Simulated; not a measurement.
**NO+ (singlet): trial inputs and their diagnosis at distance N1–O2 = 0.845 Å**

2 inputs are run for NO+ (singlet) as typed; the log has to tell whether the result can be used and what must change.

Computed with an electronic-structure code, Gaussian basis. Level: the settings change from run to run.

36 further runs of the same task are left out: 11 for a known fault of the program, 16 that didn't finish, 9 set aside as unsound or not needed. Runs told in other sessions of the task aren't counted.

## 1. What is computed

The geometry derives from a PBE0/def2-TZVP stationary point (not a proven minimum). One bond is set to the value named and the two fragments are kept rigid.

2 atoms, charge 1, spin multiplicity 1.

Atoms are counted from 1 here; the program's logs count them from 0.

Bond lengths: N1–O2 0.845 Å.

As a file:

```
N     0.00000    0.00000    0.00000
O     0.00000    0.00000    0.84500
```

## 2. Input 1

Input file in.yaml:

```yaml
crystal:
  periodic: [false, false, false]
  atoms:
    - {symbol: N, position_ang: [0.000000, 0.000000, 0.000000]}
    - {symbol: O, position_ang: [0.000000, 0.000000, 0.845000]}
basis:
  gaussian: {orbitals: "6-31G*", fitting: {mean_field: def2-universal-jkfit}}
total_charge: 1
correlation: {active_space: {ras: {orbitals: [5, 0, 23], electrons: 7, max_holes: 2, max_particles: 2}, fixed_orbitals: true}}
accuracy: high
output: {forces: true}
```

On the command line:

```bash
$ dft run in.yaml --threads 1 --pin off --events-out ev --progress --plain --max-ram 2393MiB
```

Log:

```text
Functional definition: HF
  name "HF"
  cite "Fock, Z. Phys. 61, 126 (1930) doi:10.1007/BF01340294"
  parent pbe
  exchange = exact_x
  correlation = 0
154 factors; integrals over basis functions are off by at most 2.1e-2 eV
mean field evaluation 1: about -3499.8885 eV, gradient 2.5e1 eV
mean field evaluation 2: about -3500.4984 eV, gradient 1.3e1 eV
mean field evaluation 4: about -3500.7114 eV, gradient 2.3e-1 eV
mean field evaluation 8: about -3500.7115 eV, gradient 9.2e-9 eV
mean field -3500.71153265 eV, -128.6487759572 hartree, gradient 9.2e-9 eV, S^2 0.000000; 0 other end points of the search recorded, 0 dependent functions left out
reference -3500.71153265 eV, -128.6487759572 hartree; 7, 7 occupied and 23, 23 virtual orbitals, 154 factors
Error: 7 electrons in 28 orbitals form no window around the highest filled level of the reference
```

Run time: 0.06 s. Hardware: 1 thread of Arm Neoverse V2, shared host.

What is wrong: The run stopped with an error. The electron count of the restricted space is wrong. To mend it, count the correlated electrons again.

## 3. Input 2

Input file in.yaml:

```yaml
crystal:
  periodic: [false, false, false]
  atoms:
    - {symbol: N, position_ang: [0.000000, 0.000000, 0.000000]}
    - {symbol: O, position_ang: [0.000000, 0.000000, 0.845000]}
basis:
  gaussian: {orbitals: "6-31++G**"}
total_charge: 1
magnetization: {spin_polarized: true, initial_magnetization: 4}
hamiltonian: {xc: {name: PBE0}}
correlation: {method: ccsdt, electrons: valence}
accuracy: high
scf: {omitted_lower_state_checks: [cluster_reference]}
output: {forces: true}
```

Same command.

Log:

```text
Functional definition: PBE0
  name "PBE0"
  cite "Adamo & Barone, J. Chem. Phys. 110, 6158 (1999) doi:10.1063/1.478522"
  cite "Perdew, Burke & Ernzerhof, Phys. Rev. Lett. 77, 3865 (1996) doi:10.1103/PhysRevLett.77.3865"
  parent pbe
  parameter a = 0.25
  parameter kappa = 0.804
  parameter beta = 0.06672455060314922
  exchange = (1 - a)*pbe_x(kappa = kappa, mu = beta*pi^2/3) + a*exact_x
  correlation = pbe_c(beta = beta)
these checks for a lower state are left out or cut short: cluster_reference
617 factors; integrals over basis functions are off by at most 2.9e-9 eV
mean field evaluation 1: about -3484.6394 eV, gradient 3.6e1 eV
mean field evaluation 2: about -3484.6276 eV, gradient 3.6e1 eV
mean field evaluation 4: about -3489.2881 eV, gradient 1.4e0 eV
mean field evaluation 8: about -3489.2922 eV, gradient 9.8e-3 eV
mean field evaluation 16: about -3489.2922 eV, gradient 3.5e-8 eV
mean field -3489.29215174 eV, -128.2291214492 hartree, gradient 3.4e-8 eV, S^2 6.005545; 2 other end points of the search recorded, 0 dependent functions left out
2 core orbitals not correlated: weight in the atoms' cores, before any rotation towards them, 1.000 or more for the frozen orbitals, at most 0.000 for the correlated occupied ones
reference -3478.71080039 eV, -127.8402639594 hartree; 7, 3 occupied and 29, 33 virtual orbitals, 617 factors
second order -4.61694361 eV of doubles, -0.09714553 eV of singles
cycle   1  -5.00578568 eV  change   -2.9e-1 eV  update   3.6e-2
cycle   2  -5.15239380 eV  change   -1.5e-1 eV  update   1.2e-2
cycle   3  -5.19303058 eV  change   -4.1e-2 eV  update   5.0e-3
cycle   4  -5.19060930 eV  change    2.4e-3 eV  update   1.7e-3
cycle   5  -5.19049158 eV  change    1.2e-4 eV  update   7.4e-4
cycle   6  -5.19080289 eV  change   -3.1e-4 eV  update   3.5e-4
cycle   7  -5.19082669 eV  change   -2.4e-5 eV  update   1.3e-4
cycle   8  -5.19084920 eV  change   -2.3e-5 eV  update   5.3e-5
cycle   9  -5.19083328 eV  change    1.6e-5 eV  update   1.9e-5
cycle  10  -5.19082526 eV  change    8.0e-6 eV  update   7.6e-6
cycle  11  -5.19083368 eV  change   -8.4e-6 eV  update   2.5e-6
cycle  12  -5.19083252 eV  change    1.2e-6 eV  update   8.9e-7
cycle  13  -5.19083284 eV  change   -3.2e-7 eV  update   3.5e-7
cycle  14  -5.19083255 eV  change    2.8e-7 eV  update   1.4e-7
cycle  15  -5.19083245 eV  change    1.0e-7 eV  update   4.9e-8
cycle  16  -5.19083247 eV  change   -1.9e-8 eV  update   1.8e-8
cycle  17  -5.19083247 eV  change   -2.0e-9 eV  update   9.7e-9
cycle  18  -5.19083247 eV  change   5.0e-10 eV  update   7.2e-9
cycle  19  -5.19083247 eV  change   9.7e-11 eV  update   2.7e-9
cycle  20  -5.19083247 eV  change  -2.7e-10 eV  update   1.3e-9
cycle  21  -5.19083247 eV  change  -1.7e-10 eV  update  4.7e-10
the calculation of the forces begins
Total energy: -3483.90163286 eV, -128.0310235342 hartree
Atom 0 at     0.000000     0.000000     0.000000 Å, force    -0.000000     0.000000  -137.309876 eV/Å
Atom 1 at     0.000000     0.000000     0.845000 Å, force     0.000000     0.000000   137.309876 eV/Å
Dipole moment:     0.000000    -0.000000     0.120039 e Å
Checks for a lower state left out: cluster_reference
```

It took 76 s on 1 thread of Arm Neoverse V2, shared host; peak memory 0.85 GiB.

What is wrong: The run converged, which proves nothing about the input. Far too many unpaired electrons are asked for. Its energy belongs to the state of multiplicity 5, not to the singlet that was meant. Fix: set initial_magnetization to that of the wanted state.

## 4. How the runs ended

| input | level | ended | cause | time |
| --- | --- | --- | --- | --- |
| 1 | CISD/6-31G* | stopped by an error | the electron count of the restricted space is wrong | 0.06 s |
| 2 | CCSDT/6-31++G** | converged | far too many unpaired electrons are asked for | 76 s |

1 stopped by an error, 1 converged. The input that converges on a wrong geometry or spin is the dangerous one: no error points at it, so geometry and ⟨S²⟩ have to be checked.
